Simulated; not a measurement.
# CH₆BN: a spread of methods and bases

Aim: run CH₆BN under a spread of inputs, and see what each costs and gives.

Method: the settings change from run to run; program: unnamed code, Gaussian basis.

1 further run of the same task is left out (it didn't finish).

### Step 1. The geometry

The structure was relaxed beforehand with PBE0-D4 in a triple-zeta def2 set.

9 atoms, charge 0, spin multiplicity 1.

Atoms are counted from 1 here; the program's logs count them from 0.

Bond lengths: B1–C2 1.540 Å, B1–H4 1.223 Å, B1–H5 1.216 Å, B1–H6 1.224 Å, C2–N3 1.302 Å, C2–H7 1.092 Å, N3–H8 1.009 Å, N3–H9 1.011 Å. Angles: C2–B1–H4 105.4°, C2–B1–H5 111.8°, C2–B1–H6 104.5°, H4–B1–H5 114.8°, H4–B1–H6 104.9°, H5–B1–H6 114.5°, B1–C2–N3 125.1°, B1–C2–H7 122.0°, N3–C2–H7 112.9°, C2–N3–H8 123.8°, C2–N3–H9 118.3°, H8–N3–H9 117.9°.

As a file:

```mol
CH6BN
  3D, bonds by distance, orders not assigned

  9  8  0  0  0  0  0  0  0  0999 V2000
    0.2257    1.0368   -0.4585 B   0  0
    0.2780   -0.4610   -0.1025 C   0  0
   -0.5217   -1.0612    0.7315 N   0  0
    1.3537    1.4597   -0.2467 H   0  0
   -0.6572    1.6140    0.1462 H   0  0
    0.1058    1.0591   -1.6768 H   0  0
    1.0124   -1.1363   -0.5475 H   0  0
   -0.4736   -2.0456    0.9457 H   0  0
   -1.2346   -0.5118    1.1916 H   0  0
  1  2  8  0
  1  4  8  0
  1  5  8  0
  1  6  8  0
  2  3  8  0
  2  7  8  0
  3  8  8  0
  3  9  8  0
M  END
```

### Step 2. B2GP-PLYP/6-31G

Options: charge +1, multiplicity 2, relativity set to none.

in.yaml reads:

```yaml
crystal:
  periodic: [false, false, false]
  atoms:
    - {symbol: B, position_ang: [0.225737, 1.036774, -0.458460]}
    - {symbol: C, position_ang: [0.278024, -0.460990, -0.102543]}
    - {symbol: N, position_ang: [-0.521655, -1.061204, 0.731481]}
    - {symbol: H, position_ang: [1.353707, 1.459663, -0.246749]}
    - {symbol: H, position_ang: [-0.657219, 1.614031, 0.146173]}
    - {symbol: H, position_ang: [0.105751, 1.059065, -1.676846]}
    - {symbol: H, position_ang: [1.012428, -1.136284, -0.547533]}
    - {symbol: H, position_ang: [-0.473629, -2.045579, 0.945653]}
    - {symbol: H, position_ang: [-1.234644, -0.511776, 1.191624]}
basis:
  gaussian: {orbitals: 6-31G}
total_charge: 1
magnetization: {spin_polarized: true, initial_magnetization: 1}
hamiltonian: {xc: {name: B2GP-PLYP}, pseudopotentials: {relativity: none}}
```

On the command line:

```sh
> dft run in.yaml --threads 2 --pin off --events-out ev --progress --plain --max-ram 4352MiB
```

Standard output:

```text
Functional definition: B2GP-PLYP
  name "B2GP-PLYP"
  cite "Karton, Tarnopolsky, Lamère, Schatz & Martin, J. Phys. Chem. A 112, 12868 (2008) doi:10.1021/jp801805p"
  cite "Becke, Phys. Rev. A 38, 3098 (1988) doi:10.1103/PhysRevA.38.3098"
  cite "Lee, Yang & Parr, Phys. Rev. B 37, 785 (1988) doi:10.1103/PhysRevB.37.785"
  parameter a = 0.65
  parameter c = 0.36
  exchange = (1 - a)*b88_x + a*exact_x
  correlation = (1 - c)*lyp_c + c*(mp2_os + mp2_ss)
577 factors; integrals over basis functions are off by at most 2.2e-4 eV
mean field evaluation 1: about -3275.5523 eV, gradient 2.8e1 eV
mean field evaluation 2: about -3275.5497 eV, gradient 2.8e1 eV
mean field evaluation 4: about -3279.4546 eV, gradient 4.2e0 eV
mean field evaluation 8: about -3279.5778 eV, gradient 1.7e-1 eV
mean field evaluation 16: about -3279.5788 eV, gradient 5.0e-3 eV
mean field evaluation 32: about -3279.2306 eV, gradient 3.9e0 eV
mean field -3279.57885092 eV, -120.5222997930 hartree, gradient 8.9e-6 eV, S^2 0.787740; 2 other end points of the search recorded, 0 dependent functions left out
3 core orbitals not correlated: weight in the atoms' cores, before any rotation towards them, 1.000 or more for the frozen orbitals, at most 0.000 for the correlated occupied ones
reference -3279.57893562 eV, -120.5223029055 hartree; 9, 8 occupied and 27, 28 virtual orbitals, 577 factors
second order -8.10175387 eV of doubles, -0.00000000 eV of singles
Total energy: -3282.49556701 eV, -120.6294871323 hartree
```

It took 2.3 s on 2 threads of Arm Neoverse N1, shared host.

⟨S²⟩ 0.788.

### Step 3. HSE06/ANO-RCC-VTZP

Set apart from the defaults: charge -1, multiplicity 2, coordinates scaled by 0.92.

in.yaml reads:

```yaml
crystal:
  periodic: [false, false, false]
  atoms:
    - {symbol: B, position_ang: [0.207678, 0.953832, -0.421784]}
    - {symbol: C, position_ang: [0.255782, -0.424111, -0.094340]}
    - {symbol: N, position_ang: [-0.479923, -0.976308, 0.672962]}
    - {symbol: H, position_ang: [1.245410, 1.342890, -0.227009]}
    - {symbol: H, position_ang: [-0.604641, 1.484909, 0.134479]}
    - {symbol: H, position_ang: [0.097291, 0.974340, -1.542698]}
    - {symbol: H, position_ang: [0.931434, -1.045381, -0.503730]}
    - {symbol: H, position_ang: [-0.435738, -1.881933, 0.870001]}
    - {symbol: H, position_ang: [-1.135873, -0.470834, 1.096294]}
basis:
  gaussian: {orbitals: ANO-RCC-VTZP}
total_charge: -1
magnetization: {spin_polarized: true, initial_magnetization: 1}
hamiltonian: {xc: {name: HSE06}}
output: {forces: true}
```

The command is unchanged.

Standard output:

```text
Functional definition: HSE06
  name "HSE06"
  cite "Heyd, Scuseria & Ernzerhof, J. Chem. Phys. 118, 8207 (2003) doi:10.1063/1.1564060"
  cite "Krukau, Vydrov, Izmaylov & Scuseria, J. Chem. Phys. 125, 224106 (2006) doi:10.1063/1.2404663"
  cite "Heyd & Scuseria, J. Chem. Phys. 120, 7274 (2004) doi:10.1063/1.1668634"
  cite "Ernzerhof & Perdew, J. Chem. Phys. 109, 3313 (1998) doi:10.1063/1.476928"
  cite "Perdew, Burke & Ernzerhof, Phys. Rev. Lett. 77, 3865 (1996) doi:10.1103/PhysRevLett.77.3865"
  parent pbe
  parameter a = 0.25
  parameter omega = 0.11/bohr
  # The whole range is PBE's own exchange, as in plane waves. The composition of these papers is wPBEh.
  exchange = pbe_x - a*pbe_x_sr(omega) + a*exact_x_sr(omega)
  correlation = pbe_c
1086 factors; their error is unknown
102 factors; integrals over basis functions are off by at most 8.6e-7 eV
mean field evaluation 1: about -3288.8592 eV, gradient 3.5e1 eV
mean field evaluation 2: about -3253.8829 eV, gradient 7.6e1 eV
mean field evaluation 4: about -3295.6499 eV, gradient 1.4e1 eV
mean field evaluation 8: about -3296.6228 eV, gradient 3.9e-1 eV
mean field evaluation 16: about -3296.6146 eV, gradient 5.2e-4 eV
mean field evaluation 32: about -3296.4852 eV, gradient 3.7e0 eV
mean field -3296.61464267 eV, -121.1483535924 hartree, gradient 5.7e-5 eV, S^2 0.750072; 5 other end points of the search recorded, 0 dependent functions left out
the calculation of the forces begins
reference -3296.61470094 eV, -121.1483557340 hartree; 13, 12 occupied and 161, 162 virtual orbitals, 1086 factors
Total energy: -3296.61470094 eV, -121.1483557340 hartree
Relativity: scalar
Atom 0 at     0.207678     0.953832    -0.421784 Å, force    -0.023552     2.220870    -0.557008 eV/Å
Atom 1 at     0.255782    -0.424111    -0.094340 Å, force     2.540756     1.337276    -2.468826 eV/Å
Atom 2 at    -0.479923    -0.976308     0.672962 Å, force    -1.879862    -1.306710     1.943771 eV/Å
Atom 3 at     1.245410     1.342890    -0.227009 Å, force     2.342978     1.108087     0.427521 eV/Å
Atom 4 at    -0.604641     1.484909     0.134479 Å, force    -1.891993     1.461721     1.236287 eV/Å
Atom 5 at     0.097291     0.974340    -1.542698 Å, force    -0.293035     0.264260    -2.576030 eV/Å
Atom 6 at     0.931434    -1.045381    -0.503730 Å, force     2.602069    -2.200247    -1.627920 eV/Å
Atom 7 at    -0.435738    -1.881933     0.870001 Å, force     0.083122    -5.186664     1.275811 eV/Å
Atom 8 at    -1.135873    -0.470834     1.096294 Å, force    -3.480483     2.301407     2.346393 eV/Å
Dipole moment:     0.152674     0.988776    -0.384548 e Å
```

It took 22 s on 2 threads of Arm Neoverse N1, shared host; peak memory 0.65 GiB.

Largest force 5.342 eV/Å, ⟨S²⟩ 0.750.

### Step 4. PBE0/pcseg-2

Set apart from the defaults: charge -1, multiplicity 2, D4 dispersion, high accuracy.

in.yaml reads:

```yaml
crystal:
  periodic: [false, false, false]
  atoms:
    - {symbol: B, position_ang: [0.225737, 1.036774, -0.458460]}
    - {symbol: C, position_ang: [0.278024, -0.460990, -0.102543]}
    - {symbol: N, position_ang: [-0.521655, -1.061204, 0.731481]}
    - {symbol: H, position_ang: [1.353707, 1.459663, -0.246749]}
    - {symbol: H, position_ang: [-0.657219, 1.614031, 0.146173]}
    - {symbol: H, position_ang: [0.105751, 1.059065, -1.676846]}
    - {symbol: H, position_ang: [1.012428, -1.136284, -0.547533]}
    - {symbol: H, position_ang: [-0.473629, -2.045579, 0.945653]}
    - {symbol: H, position_ang: [-1.234644, -0.511776, 1.191624]}
basis:
  gaussian: {orbitals: pcseg-2}
total_charge: -1
magnetization: {spin_polarized: true, initial_magnetization: 1}
hamiltonian: {xc: {name: PBE0}, dispersion: d4}
accuracy: high
output: {forces: true}
```

Same command.

Standard output:

```text
Functional definition: PBE0
  name "PBE0"
  cite "Adamo & Barone, J. Chem. Phys. 110, 6158 (1999) doi:10.1063/1.478522"
  cite "Perdew, Burke & Ernzerhof, Phys. Rev. Lett. 77, 3865 (1996) doi:10.1103/PhysRevLett.77.3865"
  parent pbe
  parameter a = 0.25
  parameter kappa = 0.804
  parameter beta = 0.06672455060314922
  exchange = (1 - a)*pbe_x(kappa = kappa, mu = beta*pi^2/3) + a*exact_x
  correlation = pbe_c(beta = beta)
3197 factors; integrals over basis functions are off by at most 3.3e-9 eV
mean field evaluation 1: about -3292.0171 eV, gradient 2.7e1 eV
mean field evaluation 2: about -3284.4017 eV, gradient 4.4e1 eV
mean field evaluation 4: about -3296.3544 eV, gradient 3.2e0 eV
mean field evaluation 8: about -3296.4797 eV, gradient 1.5e-1 eV
mean field evaluation 16: about -3296.4799 eV, gradient 4.4e-4 eV
mean field evaluation 32: about -3296.4799 eV, gradient 1.7e-7 eV
mean field -3296.47991292 eV, -121.1434023656 hartree, gradient 9.7e-8 eV, S^2 0.754570; 5 other end points of the search recorded, 0 dependent functions left out
the calculation of the forces begins
reference -3296.47991596 eV, -121.1434024771 hartree; 13, 12 occupied and 161, 162 virtual orbitals, 3197 factors
Total energy: -3296.59827362 eV, -121.1477520410 hartree
Atom 0 at     0.225737     1.036774    -0.458460 Å, force     0.558313    -0.180346    -0.491972 eV/Å
Atom 1 at     0.278024    -0.460990    -0.102543 Å, force     3.128915     0.717244    -2.756532 eV/Å
Atom 2 at    -0.521655    -1.061204     0.731481 Å, force    -3.453751    -2.296149     3.523471 eV/Å
Atom 3 at     1.353707     1.459663    -0.246749 Å, force     0.292315     0.769789     0.187797 eV/Å
Atom 4 at    -0.657219     1.614031     0.146173 Å, force    -0.297992     0.340207     0.173131 eV/Å
Atom 5 at     0.105751     1.059065    -1.676846 Å, force    -0.324290     0.610060    -0.532819 eV/Å
Atom 6 at     1.012428    -1.136284    -0.547533 Å, force     0.053287     0.044895    -0.060856 eV/Å
Atom 7 at    -0.473629    -2.045579     0.945653 Å, force    -0.143925     0.328453     0.030895 eV/Å
Atom 8 at    -1.234644    -0.511776     1.191624 Å, force     0.187129    -0.334154    -0.073114 eV/Å
Dipole moment:    -0.388239    -1.187525     0.646883 e Å
```

Wall time 49 s (2 threads of Arm Neoverse N1, shared host); peak memory 0.89 GiB.

Largest force 5.442 eV/Å, ⟨S²⟩ 0.755.

### Step 5. LC-wPBE/cc-pVDZ

This run has atoms shaken by 0.08 Å.

in.yaml reads:

```yaml
crystal:
  periodic: [false, false, false]
  atoms:
    - {symbol: B, position_ang: [0.098360, 1.007516, -0.483157]}
    - {symbol: C, position_ang: [0.278909, -0.535488, -0.333149]}
    - {symbol: N, position_ang: [-0.521068, -1.033272, 0.649118]}
    - {symbol: H, position_ang: [1.386644, 1.401921, -0.284442]}
    - {symbol: H, position_ang: [-0.720607, 1.574247, 0.186486]}
    - {symbol: H, position_ang: [0.141554, 1.147429, -1.661207]}
    - {symbol: H, position_ang: [0.943478, -1.025807, -0.556840]}
    - {symbol: H, position_ang: [-0.517397, -1.999774, 0.993446]}
    - {symbol: H, position_ang: [-1.226862, -0.583352, 1.222632]}
basis:
  gaussian: {orbitals: cc-pVDZ}
hamiltonian: {xc: {name: LC-wPBE}}
output: {forces: true}
```

Same command.

Standard output:

```text
Functional definition: LC-wPBE
  name "LC-wPBE"
  cite "Vydrov & Scuseria, J. Chem. Phys. 125, 234109 (2006) doi:10.1063/1.2409292"
  cite "Heyd & Scuseria, J. Chem. Phys. 120, 7274 (2004) doi:10.1063/1.1668634"
  cite "Ernzerhof & Perdew, J. Chem. Phys. 109, 3313 (1998) doi:10.1063/1.476928"
  cite "Perdew, Burke & Ernzerhof, Phys. Rev. Lett. 77, 3865 (1996) doi:10.1103/PhysRevLett.77.3865"
  parent pbe
  parameter omega = 0.4/bohr
  exchange = pbe_x_sr(omega) + exact_x_lr(omega)
  correlation = pbe_c
880 factors; their error is unknown
310 factors; integrals over basis functions are off by at most 3.0e-5 eV
mean field evaluation 1: about -3293.6745 eV, gradient 2.6e1 eV
mean field evaluation 2: about -3295.0593 eV, gradient 1.4e1 eV
mean field evaluation 4: about -3295.4690 eV, gradient 1.3e0 eV
mean field evaluation 8: about -3295.4387 eV, gradient 2.3e-1 eV
mean field evaluation 16: about -3295.4388 eV, gradient 4.9e-5 eV
mean field -3295.43884345 eV, -121.1051437682 hartree, gradient 4.9e-5 eV, S^2 0.000000; 0 other end points of the search recorded, 0 dependent functions left out
the calculation of the forces begins
reference -3295.43884346 eV, -121.1051437684 hartree; 12, 12 occupied and 60, 60 virtual orbitals, 880 factors
Total energy: -3295.43884346 eV, -121.1051437684 hartree
Atom 0 at     0.098360     1.007516    -0.483157 Å, force     2.968031    -0.113000    -0.568594 eV/Å
Atom 1 at     0.278909    -0.535488    -0.333149 Å, force   -15.733244    11.429488     9.485669 eV/Å
Atom 2 at    -0.521068    -1.033272     0.649118 Å, force     1.235758    -1.851258    -1.068626 eV/Å
Atom 3 at     1.386644     1.401921    -0.284442 Å, force    -1.723108    -0.650458     0.028485 eV/Å
Atom 4 at    -0.720607     1.574247     0.186486 Å, force    -0.331174    -0.076455     0.138228 eV/Å
Atom 5 at     0.141554     1.147429    -1.661207 Å, force    -0.364275     0.547226    -1.087544 eV/Å
Atom 6 at     0.943478    -1.025807    -0.556840 Å, force    13.118307   -10.574581    -5.443718 eV/Å
Atom 7 at    -0.517397    -1.999774     0.993446 Å, force     0.724595     0.003776    -0.606499 eV/Å
Atom 8 at    -1.226862    -0.583352     1.222632 Å, force     0.105110     1.285261    -0.877402 eV/Å
Dipole moment:    -0.223945    -1.122607     0.479708 e Å
```

It took 1.8 s on 2 threads of Arm Neoverse N1, shared host.

Largest force 21.637 eV/Å, dipole 5.96 D.

### Step 6. B2GP-PLYP/STO-3G

Set apart from the defaults: density fitting with cc-pVTZ-jkfit, high accuracy.

in.yaml reads:

```yaml
crystal:
  periodic: [false, false, false]
  atoms:
    - {symbol: B, position_ang: [0.225737, 1.036774, -0.458460]}
    - {symbol: C, position_ang: [0.278024, -0.460990, -0.102543]}
    - {symbol: N, position_ang: [-0.521655, -1.061204, 0.731481]}
    - {symbol: H, position_ang: [1.353707, 1.459663, -0.246749]}
    - {symbol: H, position_ang: [-0.657219, 1.614031, 0.146173]}
    - {symbol: H, position_ang: [0.105751, 1.059065, -1.676846]}
    - {symbol: H, position_ang: [1.012428, -1.136284, -0.547533]}
    - {symbol: H, position_ang: [-0.473629, -2.045579, 0.945653]}
    - {symbol: H, position_ang: [-1.234644, -0.511776, 1.191624]}
basis:
  gaussian: {orbitals: STO-3G, fitting: {mean_field: cc-pVTZ-jkfit}}
hamiltonian: {xc: {name: B2GP-PLYP}}
accuracy: high
output: {forces: true}
```

Launched as before.

Standard output:

```text
Functional definition: B2GP-PLYP
  name "B2GP-PLYP"
  cite "Karton, Tarnopolsky, Lamère, Schatz & Martin, J. Phys. Chem. A 112, 12868 (2008) doi:10.1021/jp801805p"
  cite "Becke, Phys. Rev. A 38, 3098 (1988) doi:10.1103/PhysRevA.38.3098"
  cite "Lee, Yang & Parr, Phys. Rev. B 37, 785 (1988) doi:10.1103/PhysRevB.37.785"
  parameter a = 0.65
  parameter c = 0.36
  exchange = (1 - a)*b88_x + a*exact_x
  correlation = (1 - c)*lyp_c + c*(mp2_os + mp2_ss)
417 factors; integrals over basis functions are off by at most 8.0e-4 eV
mean field evaluation 1: about -3248.0321 eV, gradient 1.6e1 eV
mean field evaluation 2: about -3248.0330 eV, gradient 1.6e1 eV
mean field evaluation 4: about -3249.0833 eV, gradient 1.2e0 eV
mean field evaluation 8: about -3249.0904 eV, gradient 1.9e-2 eV
mean field evaluation 16: about -3249.0904 eV, gradient 2.6e-7 eV
mean field -3249.09039047 eV, -119.4018695371 hartree, gradient 3.9e-8 eV, S^2 0.000000; 0 other end points of the search recorded, 0 dependent functions left out
3 core orbitals not correlated: weight in the atoms' cores, before any rotation towards them, 1.000 or more for the frozen orbitals, at most 0.000 for the correlated occupied ones
reference -3249.09040528 eV, -119.4018700813 hartree; 9, 9 occupied and 9, 9 virtual orbitals, 417 factors
second order -4.95475196 eV of doubles, -0.00000000 eV of singles
the calculation of the forces begins
Total energy: -3250.87411598 eV, -119.4674202407 hartree
Atom 0 at     0.225737     1.036774    -0.458460 Å, force     0.238891     1.899594    -0.754234 eV/Å
Atom 1 at     0.278024    -0.460990    -0.102543 Å, force     1.182055     1.238156    -1.301752 eV/Å
Atom 2 at    -0.521655    -1.061204     0.731481 Å, force    -0.427460    -0.422729     0.472057 eV/Å
Atom 3 at     1.353707     1.459663    -0.246749 Å, force    -1.098964    -0.416735    -0.017516 eV/Å
Atom 4 at    -0.657219     1.614031     0.146173 Å, force     0.923037    -0.672408    -0.608141 eV/Å
Atom 5 at     0.105751     1.059065    -1.676846 Å, force    -0.059684    -0.074157     1.167626 eV/Å
Atom 6 at     1.012428    -1.136284    -0.547533 Å, force     0.496039    -0.583478    -0.268576 eV/Å
Atom 7 at    -0.473629    -2.045579     0.945653 Å, force    -0.023886    -1.806306     0.488531 eV/Å
Atom 8 at    -1.234644    -0.511776     1.191624 Å, force    -1.230029     0.838062     0.822004 eV/Å
Dipole moment:    -0.273425    -1.216764     0.552619 e Å
```

Run time: 4.1 s. Hardware: 2 threads of Arm Neoverse N1, shared host.

Largest force 2.151 eV/Å, dipole 6.55 D.

### Step 7. B97/pcseg-2

Set apart from the defaults: charge -1, multiplicity 2, a point charge of 0.50 e beside it.

in.yaml, as its differences from that of step 6:

```diff
@@ -13,5 +13,6 @@
 basis:
-  gaussian: {orbitals: STO-3G, fitting: {mean_field: cc-pVTZ-jkfit}}
-hamiltonian: {xc: {name: B2GP-PLYP}}
-accuracy: high
+  gaussian: {orbitals: pcseg-2, point_charges: [{charge: 0.50, position_ang: [6.022, 0.480, -0.632]}]}
+total_charge: -1
+magnetization: {spin_polarized: true, initial_magnetization: 1}
+hamiltonian: {xc: {name: B97}}
 output: {forces: true}
```

The command is unchanged.

Standard output:

```text
Functional definition: B97
  name "B97"
  cite "Becke, J. Chem. Phys. 107, 8554 (1997) doi:10.1063/1.475007"
  parameter cx = 0.1943
  parameter cx0 = 0.8094
  parameter cx1 = 0.5073
  parameter cx2 = 0.7481
  parameter css0 = 0.1737
  parameter css1 = 2.3487
  parameter css2 = -2.4868
  parameter cos0 = 0.9454
  parameter cos1 = 0.7471
  parameter cos2 = -4.5961
  exchange = spin_sum(e_x_unif_s*poly(b97_u_x, cx0, cx1, cx2)) + cx*exact_x
  correlation = spin_sum(e_c_pw_same_spin*poly(b97_u_same, css0, css1, css2))
      + integral(e_c_pw_opposite_spin*poly(b97_u_opposite, cos0, cos1, cos2))
802 factors; their error is unknown
mean field evaluation 1: about -3295.9212 eV, gradient 2.9e1 eV
mean field evaluation 2: about -3285.7334 eV, gradient 4.9e1 eV
mean field evaluation 4: about -3300.8193 eV, gradient 3.1e0 eV
mean field evaluation 8: about -3300.8887 eV, gradient 1.5e-1 eV
mean field evaluation 16: about -3300.8596 eV, gradient 1.1e-3 eV
mean field evaluation 32: about -3299.1462 eV, gradient 1.4e1 eV
mean field -3300.85960651 eV, -121.3043531364 hartree, gradient 1.3e-6 eV, S^2 0.753978; 5 other end points of the search recorded, 0 dependent functions left out
the calculation of the forces begins
reference -3300.85963895 eV, -121.3043543285 hartree; 13, 12 occupied and 161, 162 virtual orbitals, 802 factors
Total energy: -3300.85963895 eV, -121.3043543285 hartree
Atom 0 at     0.225737     1.036774    -0.458460 Å, force     0.447960    -0.078001    -0.565729 eV/Å
Atom 1 at     0.278024    -0.460990    -0.102543 Å, force     3.260816     0.766884    -2.783823 eV/Å
Atom 2 at    -0.521655    -1.061204     0.731481 Å, force    -3.487060    -2.375129     3.596615 eV/Å
Atom 3 at     1.353707     1.459663    -0.246749 Å, force     0.467144     0.828239     0.202854 eV/Å
Atom 4 at    -0.657219     1.614031     0.146173 Å, force    -0.211152     0.335790     0.128835 eV/Å
Atom 5 at     0.105751     1.059065    -1.676846 Å, force    -0.290891     0.629198    -0.517065 eV/Å
Atom 6 at     1.012428    -1.136284    -0.547533 Å, force     0.100689    -0.045585    -0.111536 eV/Å
Atom 7 at    -0.473629    -2.045579     0.945653 Å, force    -0.172977     0.229275     0.055516 eV/Å
Atom 8 at    -1.234644    -0.511776     1.191624 Å, force     0.111803    -0.313065    -0.017186 eV/Å
Dipole moment:    -0.503414    -1.196982     0.657824 e Å
```

Run time: 32 s. Hardware: 2 threads of Arm Neoverse N1, shared host; peak memory 0.4 GiB.

Largest force 5.544 eV/Å, ⟨S²⟩ 0.754.

### Step 8. r2SCAN/cc-pVTZ

Options: multiplicity 3, D4 dispersion, relativity set to none.

in.yaml, as its differences from that of step 7:

```diff
@@ -13,6 +13,4 @@
 basis:
-  gaussian: {orbitals: pcseg-2, point_charges: [{charge: 0.50, position_ang: [6.022, 0.480, -0.632]}]}
-total_charge: -1
-magnetization: {spin_polarized: true, initial_magnetization: 1}
-hamiltonian: {xc: {name: B97}}
-output: {forces: true}
+  gaussian: {orbitals: cc-pVTZ}
+magnetization: {spin_polarized: true, initial_magnetization: 2}
+hamiltonian: {xc: {name: r2SCAN}, dispersion: d4, pseudopotentials: {relativity: none}}
```

The command is unchanged.

Standard output:

```text
Functional definition: r2SCAN
  name "r2SCAN"
  cite "Furness, Kaplan, Ning, Perdew & Sun, J. Phys. Chem. Lett. 11, 8208 (2020) doi:10.1021/acs.jpclett.0c02405"
  cite "Furness, Kaplan, Ning, Perdew & Sun, J. Phys. Chem. Lett. 11, 9248 (2020) doi:10.1021/acs.jpclett.0c03077"
  parent r2scan
  parameter k0 = 0.174
  parameter k1 = 0.065
  parameter a1 = 4.9479
  exchange = r2scan_x(k0 = k0, k1 = k1, a1 = a1)
  correlation = r2scan_c
911 factors; their error is unknown
mean field evaluation 1: about -3286.4679 eV, gradient 4.2e1 eV
mean field evaluation 2: about -3264.7654 eV, gradient 6.8e1 eV
mean field evaluation 4: about -3294.5460 eV, gradient 7.4e0 eV
mean field evaluation 8: about -3294.8098 eV, gradient 2.1e-1 eV
mean field evaluation 16: about -3294.7956 eV, gradient 3.2e-3 eV
mean field evaluation 32: about -3294.7956 eV, gradient 1.2e-5 eV
mean field -3294.79557521 eV, -121.0815040961 hartree, gradient 4.7e-6 eV, S^2 2.014451; 7 other end points of the search recorded, 0 dependent functions left out
reference -3294.79558831 eV, -121.0815045778 hartree; 13, 11 occupied and 161, 163 virtual orbitals, 911 factors
Total energy: -3294.82235914 eV, -121.0824883877 hartree
```

Wall time 30 s (2 threads of Arm Neoverse N1, shared host); peak memory 0.43 GiB.

⟨S²⟩ 2.014.

(Part 1 of 2 ends here.)
